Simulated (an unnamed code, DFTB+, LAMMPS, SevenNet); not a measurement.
## How well does each level of theory give the volume per atom of hcp Mg?

Reference value: 22.65 Å³/atom (measured, copied from a table, unchecked, extrapolated to 0 K and zero-point effects removed; as tabulated in Lejaeghere et al. (2013), arXiv:1204.2733).

```json
[
 {"level (code)": "Lennard-Jones uff-vdw (LAMMPS)", "value (Å³/atom)": "17.89", "error (%)": "-21"},
 {"level (code)": "GFN1-xTB (DFTB+)", "value (Å³/atom)": "42.47", "error (%)": "+88"},
 {"level (code)": "SevenNet-l3i5 (SevenNet)", "value (Å³/atom)": "22.92", "error (%)": "+1.2"},
 {"level (code)": "LDA (unnamed code)", "value (Å³/atom)": "21.61", "error (%)": "-4.6"},
 {"level (code)": "PBE (unnamed code)", "value (Å³/atom)": "22.95", "error (%)": "+1.3"},
 {"level (code)": "PBE-D4 (unnamed code)", "value (Å³/atom)": "22.64", "error (%)": "0.0"},
 {"level (code)": "r²SCAN (unnamed code)", "value (Å³/atom)": "22.57", "error (%)": "-0.4"}
]
```

Leaving aside Lennard-Jones uff-vdw, which can be fitted to such values or carry a doubt: Nearest, and too close to rank with a margin of 1.0 % (twice that across the reference) picked here for doubts on the reference and the settings: PBE-D4 (0.0 %), r²SCAN (-0.4 %), SevenNet-l3i5 (+1.2 %), PBE (+1.3 %). GFN1-xTB (+88 %) lies farthest from it. Within 4 %: SevenNet-l3i5, PBE, PBE-D4, r²SCAN.

Published values of wave-function and many-body methods: 22.96 ± 0.05 Å³/atom (published DMC value, static lattice; Pozzo and Alfè (2008), arXiv:0801.2865).

Lennard-Jones uff-vdw, GFN1-xTB: the cell moved over 20 % in volume from its start. Lennard-Jones uff-vdw: this is a force field's van der Waals term alone, without bonds or charges. GFN1-xTB: the method was fitted mainly to molecules, and its expanded cell has a gap of 2.2 eV, whereas real Mg is a metal. PBE-D4: the run warned that a distance lies near a switch of the dispersion term, which can move the cell. Cutoffs and k meshes differ between the levels. The unnamed code's density-functional and Hartree–Fock values are scalar-relativistic unless marked +SOC, with PAW data made under PBE.

Machine-learned potentials (SevenNet-l3i5) are trained on DFT data, which may include these solids.

Differences are worked out from the printed values.

The unnamed code is a first-principles code.
